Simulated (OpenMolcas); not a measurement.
# H2S (hydrogen sulfide): a chain of runs

Wanted: the energy (UHF/3-21G), then the energy (CASSCF(2,2)/3-21G), then the energy (CASPT2(2,2)/3-21G), then a single-point energy (SC-NEVPT2(2,2)/3-21G), then the energy (MRCI(2,2)/3-21G) of H2S (hydrogen sulfide). 

The results are computed with OpenMolcas 26.06.

**What is known from experiment.**

For the gas, Raman spectroscopy puts the symmetric stretch ν₁ at 2602 cm⁻¹ at room temperature, in a natural fluid inclusion that also holds CH₄, CO₂ and N₂ [3]. Infrared absorption of H₂S diluted in SF₆ has its characteristic peak at 2625 cm⁻¹ [2]. The first is assigned to ν₁ but lies roughly 10 cm⁻¹ below the value of the isolated molecule, as expected for a dense gas mixture. The second is a maximum within the rotational structure, not a band origin, and does not separate the symmetric from the antisymmetric stretch.

In ice at 10 K, H₂S formed from SO₂ and H atoms absorbs at 2559 cm⁻¹ [1]. A small band at 1860 cm⁻¹ in the deuterium experiment is assigned to the D–S stretch of solid D₂S [1]. Both belong to molecules with neighbours, which lower the stretching frequency, so the gas values suit a free-molecule calculation better. Harmonic S–H frequencies should be expected roughly 4% above the measured fundamentals.

Photofragment excitation of jet-cooled H₂S in argon gives a single rovibronic line, 0₀₀–1₁₀ (upper–lower), at 71877.7 cm⁻¹, and a feature dominated by 1₁₀–0₀₀ at 71916.5 cm⁻¹ [4]. The rotationless band origin lies between them. These lines test energy differences between specific levels, not a vertical excitation energy.

Sources

[1] "Chemical pathways of SO2 with hydrogen atoms on interstellar ice analogues" (2024, arXiv:2411.09129)
[2] "Electrochemical and Infrared Absorption Spectroscopy Detection of SF6 Decomposition Products" (2017, doi:10.3390/s17112627)
[3] "Phase transitions in natural C-O-H-N-S fluid inclusions - implications for gas mixtures and the behavior of solid H2S at low temperatures" (2021, doi:10.1038/s41467-021-27269-6)
[4] "Rotational and nuclear-spin level dependent photodissociation dynamics of H2S" (2021, doi:10.1038/s41467-021-24782-6)

This is context; the session makes no direct comparison.

## (1) Starting point

The species is H2S (3 atoms), meant as a singlet with charge 0. SMILES: `S`. The S1–H3 distance was set to 2.347 Å, away from the relaxed value. At this shape a bond of the SMILES string is far longer than usual.

Bond lengths: S1–H2 1.341 Å. A long bond or contact: S1–H3 2.347 Å.

## (2) The energy at UHF/3-21G (run 1)

The input, step1.inp:

```
* H2S Hartree-Fock
>>> EXPORT MOLCAS_PRINT=2

&GATEWAY
 BasLib
 $CurrDir
 Coord
 3
 angstrom
 S        1.312162       0.046770       0.731542
 H        0.914562       1.325070       0.650042
 H       -0.593400      -0.717100      -0.406300
 Basis
 3-21G
 Group
 NoSym

&SEWARD

&SCF
 UHF
 Scramble
 0.25
 PrOrbitals
 1 1
```

The basis set 3-21G is read from a file made from the Basis Set Exchange's data (not shown).

On the command line:

```sh
export MOLCAS_MEM=1860
pymolcas step1.inp > step1.log
```

What it wrote, shortened:

```text
--- Start Module: gateway ---
[...]
--- Stop Module: gateway /rc=_RC_ALL_IS_WELL_ ---
--- Start Module: seward ---
[...]
      Basis functions           17
--- Stop Module: seward /rc=_RC_ALL_IS_WELL_ ---
--- Start Module: scf ---
[...]
       Convergence after  26 Iterations
[...]
::    Total SCF energy                               -396.6232327995
[...]
      Total spin, S                                     0.5338695778
[...]
      Total electronic charge=   18.000000
      Total            charge=   -0.000000
[...]
      Dipole Moment (debye):
      Origin of the operator (angstrom)=    1.2439    0.0620    0.6954
                   X= -6.4941E-01               Y=  1.1737E+00               Z= -2.3225E-01           Total=  1.3614E+00
      Quadrupole Moment (debye*angstrom):
[...]
--- Stop Module: scf /rc=_RC_ALL_IS_WELL_ ---
[...]
```

Run time: 1.7 s. Hardware: 1 thread of Arm Neoverse V2, shared host; peak memory 0.37 GiB.

## (3) The energy at CASSCF(2,2)/3-21G (run 2)

The input, step2.input:

```
* H2S CASSCF

&GATEWAY
 BASLIB=$CurrDir
 COORD
 3
 angstrom
 S        1.312162       0.046770       0.731542
 H        0.914562       1.325070       0.650042
 H       -0.593400      -0.717100      -0.406300
 BASIS=3-21G
 GROUP=NoSym

&SEWARD

&RASSCF
 FILEORB=$CurrDir/step1.UnaOrb
 SPIN=1
 NACTEL=2 0 0
 INACTIVE=8
 RAS2=2
 ORBLISTING=Nothing
```

The basis set 3-21G is read from a file made from the Basis Set Exchange's data (not shown).

On the command line:

```sh
export MOLCAS_MEM=1860
pymolcas step2.input > step2.log
```

What it wrote, shortened:

```text
--- Start Module: gateway ---
[...]
--- Stop Module: gateway /rc=_RC_ALL_IS_WELL_ ---
--- Start Module: seward ---
[...]
      Basis functions           17
--- Stop Module: seward /rc=_RC_ALL_IS_WELL_ ---
--- Start Module: rasscf ---
[...]
      Number of active orbitals                  2
[...]
      Spin quantum number                      0.0
[...]
      Active orbitals                            2
[...]
      Number of CSFs                             3
[...]
      Number of root(s) required                 1
[...]
      Convergence after 10 iterations
[...]
      printout of CI-coefficients larger than  0.05 for root  1
      energy=    -396.643090
      conf/sym  11     Coeff  Weight
             1  20  -0.91373 0.83490
             3  02   0.40632 0.16510
      Natural orbitals and occupation numbers for root  1
      sym 1:   1.669803   0.330197
      ************************************************************************************************************************
      *                                                    Final results                                                     *
[...]
::    RASSCF root number  1 Total energy:   -396.64308986
[...]
      Total electronic charge=   18.000000
      Total            charge=   -0.000000
[...]
      Dipole Moment (debye):
      Origin of the operator (angstrom)=    1.2439    0.0620    0.6954
                   X= -7.2136E-01               Y=  1.1434E+00               Z= -2.7537E-01           Total=  1.3797E+00
      Quadrupole Moment (debye*angstrom):
[...]
--- Stop Module: rasscf /rc=_RC_ALL_IS_WELL_ ---
[...]
```

It took 1.4 s on 1 thread of Arm Neoverse V2, shared host; peak memory 0.37 GiB.

## (4) A single-point energy at CASPT2(2,2)/3-21G (run 3)

The input, step3.input:

```
&GATEWAY
BasLib=$CurrDir
Coord
3
angstrom
S        1.312162       0.046770       0.731542
H        0.914562       1.325070       0.650042
H       -0.593400      -0.717100      -0.406300
Basis=3-21G
Group=NoSym
&SEWARD
&RASSCF
FileOrb=$CurrDir/step2.RasOrb
Spin=1
Nactel=2 0 0
Inactive=8
Ras2=2
OrbListing=Nothing
&CASPT2
Imaginary=0.1
Frozen=5
```

The basis set 3-21G is read from a file made from the Basis Set Exchange's data (not shown).

On the command line:

```sh
export MOLCAS_MEM=1860
pymolcas step3.input > step3.log
```

What it wrote, shortened:

```text
--- Start Module: gateway ---
[...]
--- Stop Module: gateway /rc=_RC_ALL_IS_WELL_ ---
[...]
      Basis functions           17
[...]
--- Start Module: rasscf ---
[...]
      Number of active orbitals                  2
[...]
      Spin quantum number                      0.0
[...]
      Active orbitals                            2
[...]
      Number of CSFs                             3
[...]
      Number of root(s) required                 1
[...]
      Convergence after  4 iterations
[...]
      printout of CI-coefficients larger than  0.05 for root  1
      energy=    -396.643090
      conf/sym  11     Coeff  Weight
             1  20  -0.91373 0.83490
             3  02   0.40632 0.16510
      Natural orbitals and occupation numbers for root  1
      sym 1:   1.669803   0.330197
      ************************************************************************************************************************
      *                                                    Final results                                                     *
[...]
::    RASSCF root number  1 Total energy:   -396.64308986
[...]
      Total electronic charge=   18.000000
      Total            charge=   -0.000000
[...]
      Dipole Moment (debye):
      Origin of the operator (angstrom)=    1.2439    0.0620    0.6954
                   X= -7.2135E-01               Y=  1.1434E+00               Z= -2.7537E-01           Total=  1.3797E+00
      Quadrupole Moment (debye*angstrom):
[...]
--- Stop Module: rasscf /rc=_RC_ALL_IS_WELL_ ---
--- Start Module: caspt2 ---
[...]
 ###    WARNING: User changed nr of frozen orbitals.                         ###
 ###############################################################################
[...]
      E2 (Variational):          -0.0445012028
      Total energy:            -396.6875910650
[...]
      Reference weight:           0.97994
[...]
::    CASPT2 Root  1     Total energy:   -396.68759107
[...]
--- Stop Module: caspt2 /rc=_RC_ALL_IS_WELL_ ---
[...]
```

Wall time 1.4 s (1 thread of Arm Neoverse V2, shared host); peak memory 0.37 GiB.

## (5) The energy at SC-NEVPT2(2,2)/3-21G (run 4)

The input, step4.inp:

```
&gateway
 baslib=$CurrDir
 coord
 3
 angstrom
 S        1.312162       0.046770       0.731542
 H        0.914562       1.325070       0.650042
 H       -0.593400      -0.717100      -0.406300
 basis=3-21G
 group=NoSym

&seward

&rasscf
 fileorb=$CurrDir/step2.RasOrb
 spin=1
 nactel=2 0 0
 inactive=8
 ras2=2
 orblisting=Nothing

&caspt2
 sc-nevpt2
 frozen=5
```

The basis set 3-21G is read from a file made from the Basis Set Exchange's data (not shown).

On the command line:

```sh
export MOLCAS_MEM=1860
pymolcas step4.inp > step4.log
```

What it wrote, shortened:

```text
--- Start Module: gateway ---
[...]
--- Stop Module: gateway /rc=_RC_ALL_IS_WELL_ ---
[...]
      Basis functions           17
[...]
--- Start Module: rasscf ---
[...]
      Number of active orbitals                  2
[...]
      Spin quantum number                      0.0
[...]
      Active orbitals                            2
[...]
      Number of CSFs                             3
[...]
      Number of root(s) required                 1
[...]
      Convergence after  4 iterations
[...]
      printout of CI-coefficients larger than  0.05 for root  1
      energy=    -396.643090
      conf/sym  11     Coeff  Weight
             1  20  -0.91373 0.83490
             3  02   0.40632 0.16510
      Natural orbitals and occupation numbers for root  1
      sym 1:   1.669803   0.330197
      ************************************************************************************************************************
      *                                                    Final results                                                     *
[...]
::    RASSCF root number  1 Total energy:   -396.64308986
[...]
      Total electronic charge=   18.000000
      Total            charge=   -0.000000
[...]
      Dipole Moment (debye):
      Origin of the operator (angstrom)=    1.2439    0.0620    0.6954
                   X= -7.2135E-01               Y=  1.1434E+00               Z= -2.7537E-01           Total=  1.3797E+00
      Quadrupole Moment (debye*angstrom):
[...]
--- Stop Module: rasscf /rc=_RC_ALL_IS_WELL_ ---
--- Start Module: caspt2 ---
[...]
 ###    WARNING: User changed nr of frozen orbitals.                         ###
 ###############################################################################
[...]
      E2 (Variational):          -0.0442531847
[...]
      E2 (Variational):          -0.0442320134
      Total energy:            -396.6873218756
[...]
      Reference weight:           0.98012
[...]
::    SC-NEVPT2 Root  1     Total energy:   -396.68732188
[...]
--- Stop Module: caspt2 /rc=_RC_ALL_IS_WELL_ ---
[...]
```

Wall time 1.4 s (1 thread of Arm Neoverse V2, shared host); peak memory 0.37 GiB.

## (6) A single-point energy at MRCI(2,2)/3-21G (run 5)

The input, step5.input:

```
&GATEWAY
  BasLib=$CurrDir
  Coord
  3
  angstrom
  S        1.312162       0.046770       0.731542
  H        0.914562       1.325070       0.650042
  H       -0.593400      -0.717100      -0.406300
  Basis=3-21G
  Group=NoSym

&SEWARD

&RASSCF
  FileOrb=$CurrDir/step2.RasOrb
  Spin=1
  Nactel=2 0 0
  Inactive=8
  Ras2=2
  OrbListing=Nothing

&MOTRA
  LumOrb
  Frozen=5

&GUGA
  Electrons=8
  Spin=1
  Inactive=3
  Active=2
  CIAll=1

&MRCI
  SDCI
```

The basis set 3-21G is read from a file made from the Basis Set Exchange's data (not shown).

On the command line:

```sh
export MOLCAS_MEM=1860
pymolcas step5.input > step5.log
```

What it wrote, shortened:

```text
--- Start Module: gateway ---
[...]
--- Stop Module: gateway /rc=_RC_ALL_IS_WELL_ ---
[...]
      Basis functions           17
[...]
      Number of active orbitals                  2
[...]
      Spin quantum number                      0.0
[...]
      Active orbitals                            2
[...]
      Number of CSFs                             3
[...]
      Number of root(s) required                 1
[...]
      Convergence after  4 iterations
[...]
      printout of CI-coefficients larger than  0.05 for root  1
      energy=    -396.643090
      conf/sym  11     Coeff  Weight
             1  20  -0.91373 0.83490
             3  02   0.40632 0.16510
      Natural orbitals and occupation numbers for root  1
      sym 1:   1.669803   0.330197
      ************************************************************************************************************************
      *                                                    Final results                                                     *
[...]
::    RASSCF root number  1 Total energy:   -396.64308986
[...]
      Dipole Moment (debye):
      Origin of the operator (angstrom)=    1.2439    0.0620    0.6954
                   X= -7.2135E-01               Y=  1.1434E+00               Z= -2.7537E-01           Total=  1.3797E+00
      Quadrupole Moment (debye*angstrom):
[...]
      *** WARNING: Default frozen orbitals is overwritten by user input.
      *** Default values:   5
[...]
--- Start Module: guga ---
[...]
--- Stop Module: guga /rc=_RC_ALL_IS_WELL_ ---
--- Start Module: mrci ---
[...]
       (But an ACPF correction will be computed)
       USE THE DEFAULT ACPF G-VALUE GFAC=  0.25000000000000000
[...]
                      CI ENERGY:  -396.69739815
[...]
                ACPF CORRECTION:    -0.00131665
[...]
      Total electronic charge=   18.000000
      Total            charge=   -0.000000
[...]
     ACPF CORRECTION:     -0.00131665
[...]
  CI State   1     Total energy:   -396.69739815     QDav:     -0.00176984     QACPF:     -0.00131665
[...]
--- Stop Module: mrci /rc=_RC_ALL_IS_WELL_ ---
[...]
```

It took 1.4 s on 1 thread of Arm Neoverse V2, shared host; peak memory 0.37 GiB.

## (7) Results

| quantity | value |
| --- | --- |
| run 1, UHF/3-21G: total energy | -396.62323 Eh |
| run 1, UHF/3-21G: dipole moment | 1.36 D |
| run 1, UHF/3-21G: HOMO energy | -10.31 eV |
| run 1, UHF/3-21G: LUMO energy | 0.45 eV |
| run 1, UHF/3-21G: HOMO–LUMO gap | 10.76 eV |
| run 1, UHF/3-21G: ⟨S²⟩ | 0.819 |
| run 2, CASSCF(2,2)/3-21G: total energy | -396.64309 Eh |
| run 2, CASSCF(2,2)/3-21G: dipole moment (CASSCF density) | 1.38 D |
| run 3, CASPT2(2,2)/3-21G: total energy | -396.68759 Eh |
| run 3, CASPT2(2,2)/3-21G: dipole moment (CASSCF density) | 1.38 D |
| run 4, SC-NEVPT2(2,2)/3-21G: total energy | -396.68732 Eh |
| run 4, SC-NEVPT2(2,2)/3-21G: dipole moment (CASSCF density) | 1.38 D |
| run 5, MRCI(2,2)/3-21G: total energy | -396.69740 Eh |
| run 5, MRCI(2,2)/3-21G: dipole moment (CASSCF density) | 1.38 D |

**Reading.** ⟨S²⟩ (run 1, UHF/3-21G) is 0.82 where a pure singlet has 0.00: the reference is spin-contaminated. Mulliken charges (run 1, UHF/3-21G) run from -0.09 on S1 to +0.06 on H2. Mulliken charges (run 5, MRCI(2,2)/3-21G) of the CASSCF density run from -0.10 on S1 to +0.06 on H2; they depend strongly on the basis.
